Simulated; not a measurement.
CuI (zinc blende): measured values beside static-lattice DFT from the program (plane waves, PAW), each functional on its own relaxed cell.

Basis and source of the measured values:
- a, V: temperature not stated; as given in arXiv:2305.18931
- B₀: temperature not stated; as given in Abhijith M. Gopakumar, M. K. Gupta, R. Mittal et al., Physical Chemistry Chemical Physics (2017), arXiv:1612.07068
- gap: temperature not stated; as given in arXiv:2211.14644
- ε∞: temperature not stated; square of the low-frequency refractive index; as given in Yuwei Li, Jifeng Sun, David J. Singh, Physical Review Materials (2018), arXiv:1803.04771
- ΔH_f: room temperature; 298 K; as given in Amanda Wang, Ryan Kingsbury, Matthew McDermott et al., Scientific Reports (2021), doi:10.1038/s41598-021-94550-5

```
quantity                           measured  HSE06    LDA    PBE  r²SCAN
---------------------------------  --------  -----  -----  -----  ------
a (Å)                                 6.053  6.094  5.862  6.079   6.023
V (Å³/atom)                           27.72  28.29  25.18  28.08   27.31
B₀ (GPa)                               36.6   36.7      –   39.0    43.8
gap (eV)                               3.12   2.60   1.22   1.10    1.67
ε∞                                     4.84      –      –   6.37       –
ΔH_f (eV/atom)                        -0.35      –  -0.11  -0.14   -0.19
gap with spin–orbit coupling (eV)      3.12   2.38      –   0.95    1.52
```

Where the basis is not the static lattice, differences also hold thermal and zero-point effects, which the calculations leave out.

All cells were relaxed under the symmetry of their starts (and spin orders); stability against distortions was not tested throughout. Rows with no word on spin ran without spin polarisation. Scalar-relativistic: spin–orbit coupling is off unless named, which matters more the heavier the elements.

Potentials: the later of the program's two PAW sets.

The program is a plane-wave DFT code.

Formation energies count from the lowest solids of the elements computed at the same level, not from gases.
